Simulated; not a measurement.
According to plane-wave PAW r²SCAN, Pd in the fcc (Cu type) structure (Fm-3m) relaxes to a = 3.915 Å. Pd has 12 nearest neighbours from 2.77 Å (cuboctahedral).

Electronic character: metallic (no gap). The magnetic state found is ferromagnetic. The net moment is 0.40 μB per atom.

An equation-of-state fit gives a bulk modulus of 182 GPa. The relaxed-ion elastic constants in GPa are C11 = 224, C12 = 160, C44 = 79.6. The elastic constants imply a Debye temperature near 294 K.

Measured, for comparison: a (Å) 3.876 [static lattice; 0 K; as given in Daniel Mejia-Rodriguez, S. B. Trickey, Physical review. B. (2018), arXiv:1807.09216] against 3.915; B₀ (GPa) 195 [static lattice; 0 K; as given in Vázquez-Parga, Fernández-Martínez, Viñes, J. Chem. Theory Comput. (2023), doi:10.1021/acs.jctc.3c00612] against 182; C11 (GPa) 234 [0 K or low temperature; 0 K; as given in Cristiano Malica, Andrea Dal Corso, Journal of Physics Condensed Matter (2021), arXiv:2109.00459] against 224. The calculation is for a static lattice.

The cell was relaxed with r²SCAN under the symmetry of its start. The final state is ferromagnetic, the only order run, not a proven ground state. The cell computed holds one magnetic atom, so no antiferromagnetic order was within reach. Other orbital occupations within this spin state were not tried. As this level gives no gap, shear constants depend on the k-mesh and smearing (Fermi–Dirac, 0.1 eV here). Scalar-relativistic: spin–orbit coupling is off unless named, which matters more the heavier the elements.

Potentials: the earlier of the program's two PAW sets. The files were generated under PBE; for other functionals the program regenerates the frozen cores, and for LDA and PBEsol the local potential too.
